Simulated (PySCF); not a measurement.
PySCF input (M06-L/def2-TZVPD):

```python
from pyscf import gto, scf, dft

mol = gto.M(
    atom='''
    C     0.00340141   -0.00638779   -1.24205632
    Si   -0.00173623    0.00326060    0.63399891
    H     0.01183572   -1.02821844   -1.62563804
    H    -0.88242631    0.49513333   -1.63592148
    H     0.88398944    0.50792232   -1.63114986
    H    -0.01319887    1.39426270    1.14918674
    H    -1.20047879   -0.69691575    1.15669009
    H     1.20417751   -0.67950585    1.16318579
    ''',
    basis='def2-tzvpd',
    charge=0,
    spin=0,
    verbose=4,
)

mf = dft.RKS(mol, xc='m06l').density_fit(auxbasis='def2-universal-jkfit')
mf.grids.level = 4
mf.conv_tol = 1e-9
mf.max_cycle = 100
mf.max_memory = 1500
mf.kernel()
if not mf.converged:
    mf = mf.newton()
    mf.kernel(mf.make_rdm1())
mf.analyze()
```

Output:

```
PySCF version 2.14.0

[INPUT] verbose = 4
[INPUT] num. atoms = 8
[INPUT] num. electrons = 26
[INPUT] charge = 0
[INPUT] spin (= nelec alpha-beta = 2S) = 0
[INPUT] symmetry False subgroup None
[INPUT] Mole.unit = angstrom
[INPUT] Symbol           X                Y                Z      unit          X                Y                Z       unit  Magmom
[INPUT]  1 C      0.003401410000  -0.006387790000  -1.242056320000 AA    0.006427733337  -0.012071173641  -2.347146276085 Bohr   0.0
[INPUT]  2 Si    -0.001736230000   0.003260600000   0.633998910000 AA   -0.003280999189   0.006161641002   1.198084303173 Bohr   0.0
[INPUT]  3 H      0.011835720000  -1.028218440000  -1.625638040000 AA    0.022366269287  -1.943051247828  -3.072010673275 Bohr   0.0
[INPUT]  4 H     -0.882426310000   0.495133330000  -1.635921480000 AA   -1.667544051011   0.935666388844  -3.091443558493 Bohr   0.0
[INPUT]  5 H      0.883989440000   0.507922320000  -1.631149860000 AA    1.670497938608   0.959834077354  -3.082426503523 Bohr   0.0
[INPUT]  6 H     -0.013198870000   1.394262700000   1.149186740000 AA   -0.024942249454   2.634774648697   2.171648204582 Bohr   0.0
[INPUT]  7 H     -1.200478790000  -0.696915750000   1.156690090000 AA   -2.268576131449  -1.316979899396   2.185827481099 Bohr   0.0
[INPUT]  8 H      1.204177510000  -0.679505850000   1.163185790000 AA    2.275565699261  -1.284079956540   2.198102575086 Bohr   0.0

nuclear repulsion = 62.8175728634908
number of shells = 58
number of NR pGTOs = 187
number of NR cGTOs = 134
basis = def2-tzvpd
ecp = {}

******** <class 'pyscf.df.df_jk.DFRKS'> ********
method = DFRKS
initial guess = minao
damping factor = 0
level_shift factor = 0
DIIS = <class 'pyscf.scf.diis.CDIIS'>
diis_start_cycle = 1
diis_space = 8
diis_damp = 0
SCF conv_tol = 1e-09
SCF conv_tol_grad = None
SCF max_cycles = 100
direct_scf = False
XC library pyscf.dft.libxc version 7.1.2
    S. Lehtola, C. Steigemann, M. J. T. Oliveira, and M. A. L. Marques,  SoftwareX 7, 1–5 (2018)
XC functionals = m06l
    Y. Zhao and D. G. Truhlar,  J. Chem. Phys. 125, 194101 (2006)
    Y. Zhao and D. G. Truhlar,  J. Chem. Phys. 125, 194101 (2006)
    Y. Zhao and D. G. Truhlar,  Theor. Chem. Acc. 120, 215 (2008)
radial grids:
    Treutler-Ahlrichs [JCP 102, 346 (1995); DOI:10.1063/1.469408] (M4) radial grids

becke partition: Becke, JCP 88, 2547 (1988); DOI:10.1063/1.454033
pruning grids: <function nwchem_prune>
grids dens level: 4
symmetrized grids: False
atomic radii adjust function: <function treutler_atomic_radii_adjust>
small_rho_cutoff = 0
Set gradient conv threshold to 3.16228e-05
Initial guess from minao.
tot grids = 151776
init E= -330.95298791797
  HOMO = -0.363713835591911  LUMO = -0.0252279647111848  gap/eV = 9.21067
cycle= 1 E= -331.187301307443  delta_E= -0.234  |g|= 0.406  |ddm|= 2.66
[...]
cycle= 9 E= -331.227746026268  delta_E= -1.55e-10  |g|= 5.02e-06  |ddm|= 9.74e-05
  HOMO = -0.297651396952552  LUMO = 0.00649510795982736  gap/eV = 8.27625
Extra cycle  E= -331.227746026271  delta_E= -3.18e-12  |g|= 2.96e-06  |ddm|= 1.8e-05
converged SCF energy = -331.227746026271
**** SCF Summaries ****
Total Energy =                        -331.227746026270779
Nuclear Repulsion Energy =              62.817572863490824
One-electron Energy =                 -580.839869043677481
Two-electron Energy =                  186.794550153915850
Two-electron Coulomb Energy =          215.412837970825279
DFT Exchange-Correlation Energy =      -28.618287816909444
HOMO-LUMO gap [eV] =                     8.276247951804585
**** MO energy ****
MO #1   energy= -65.8063853320013  occ= 2
MO #2   energy= -10.036122409766   occ= 2
MO #3   energy= -5.22619763440214  occ= 2
MO #4   energy= -3.53503864151364  occ= 2
MO #5   energy= -3.53503840286106  occ= 2
MO #6   energy= -3.5344554898184   occ= 2
MO #7   energy= -0.667811713485143 occ= 2
MO #8   energy= -0.483242157748823 occ= 2
MO #9   energy= -0.379281168805323 occ= 2
MO #10  energy= -0.379279923075542 occ= 2
MO #11  energy= -0.306296080993535 occ= 2
MO #12  energy= -0.306295130399974 occ= 2
MO #13  energy= -0.297651396952552 occ= 2
MO #14  energy= 0.00649510795982736 occ= 0
MO #15  energy= 0.0269093747123242 occ= 0
MO #16  energy= 0.04469223949074   occ= 0
MO #17  energy= 0.0446936137848573 occ= 0
MO #18  energy= 0.0620552273516729 occ= 0
MO #19  energy= 0.0727889714200136 occ= 0
MO #20  energy= 0.0727904958461859 occ= 0
MO #21  energy= 0.0931867875482915 occ= 0
MO #22  energy= 0.0931901676374801 occ= 0
MO #23  energy= 0.110687158535028  occ= 0
MO #24  energy= 0.110687479482571  occ= 0
MO #25  energy= 0.133108218091165  occ= 0
MO #26  energy= 0.137165112048084  occ= 0
MO #27  energy= 0.167206108773317  occ= 0
MO #28  energy= 0.172951395023117  occ= 0
MO #29  energy= 0.172953543486374  occ= 0
MO #30  energy= 0.185733963647445  occ= 0
MO #31  energy= 0.185734493740913  occ= 0
MO #32  energy= 0.223451701398779  occ= 0
MO #33  energy= 0.223454531612149  occ= 0
MO #34  energy= 0.239817889460136  occ= 0
MO #35  energy= 0.24849999108341   occ= 0
MO #36  energy= 0.261805619536646  occ= 0
MO #37  energy= 0.275931317321124  occ= 0
MO #38  energy= 0.275932277650607  occ= 0
MO #39  energy= 0.281418958887211  occ= 0
MO #40  energy= 0.296906672107312  occ= 0
MO #41  energy= 0.296906921957584  occ= 0
MO #42  energy= 0.327494315587535  occ= 0
MO #43  energy= 0.335015836087568  occ= 0
MO #44  energy= 0.344315731418353  occ= 0
MO #45  energy= 0.344317281892728  occ= 0
MO #46  energy= 0.383991983456937  occ= 0
MO #47  energy= 0.392330434394837  occ= 0
MO #48  energy= 0.392339667649298  occ= 0
MO #49  energy= 0.410258015783207  occ= 0
MO #50  energy= 0.419062288692507  occ= 0
MO #51  energy= 0.428805629975541  occ= 0
MO #52  energy= 0.428809241278086  occ= 0
MO #53  energy= 0.452144613013763  occ= 0
MO #54  energy= 0.452146961035286  occ= 0
MO #55  energy= 0.471475624314859  occ= 0
MO #56  energy= 0.471476938583738  occ= 0
MO #57  energy= 0.521865734001704  occ= 0
MO #58  energy= 0.521867572959801  occ= 0
MO #59  energy= 0.533295107443614  occ= 0
MO #60  energy= 0.596455595691043  occ= 0
MO #61  energy= 0.596460407670757  occ= 0
MO #62  energy= 0.610023501582839  occ= 0
MO #63  energy= 0.674261285605038  occ= 0
MO #64  energy= 0.700032766192947  occ= 0
MO #65  energy= 0.702717901609587  occ= 0
MO #66  energy= 0.702721024898797  occ= 0
MO #67  energy= 0.747258276746952  occ= 0
MO #68  energy= 0.747264655998702  occ= 0
MO #69  energy= 0.771541068896138  occ= 0
MO #70  energy= 0.872600814761745  occ= 0
MO #71  energy= 0.87260152946503   occ= 0
MO #72  energy= 1.0086361712993    occ= 0
MO #73  energy= 1.01495653558633   occ= 0
MO #74  energy= 1.05430966565802   occ= 0
MO #75  energy= 1.05431776836111   occ= 0
MO #76  energy= 1.1603238834132    occ= 0
MO #77  energy= 1.16032968877879   occ= 0
MO #78  energy= 1.2109327649866    occ= 0
MO #79  energy= 1.21093942700237   occ= 0
MO #80  energy= 1.23790754278112   occ= 0
MO #81  energy= 1.29737663341966   occ= 0
MO #82  energy= 1.29738413316123   occ= 0
MO #83  energy= 1.31542231925484   occ= 0
MO #84  energy= 1.4171421839233    occ= 0
MO #85  energy= 1.45568822518284   occ= 0
MO #86  energy= 1.45568914932872   occ= 0
MO #87  energy= 1.56612771842497   occ= 0
MO #88  energy= 1.56612822421172   occ= 0
MO #89  energy= 1.61775402043575   occ= 0
MO #90  energy= 1.75087769543429   occ= 0
MO #91  energy= 1.77806506770958   occ= 0
MO #92  energy= 1.7780752712549    occ= 0
MO #93  energy= 1.78921628017257   occ= 0
MO #94  energy= 1.98977540468528   occ= 0
MO #95  energy= 1.98977961922649   occ= 0
MO #96  energy= 2.00602763236127   occ= 0
MO #97  energy= 2.06602849187519   occ= 0
MO #98  energy= 2.06603079787048   occ= 0
MO #99  energy= 2.07816113669778   occ= 0
MO #100 energy= 2.12016994048685   occ= 0
MO #101 energy= 2.15323268309559   occ= 0
MO #102 energy= 2.15324043045511   occ= 0
MO #103 energy= 2.18437852819979   occ= 0
MO #104 energy= 2.49405887809782   occ= 0
MO #105 energy= 2.51882210253949   occ= 0
MO #106 energy= 2.51884384090925   occ= 0
MO #107 energy= 2.55847875790256   occ= 0
[...]
```
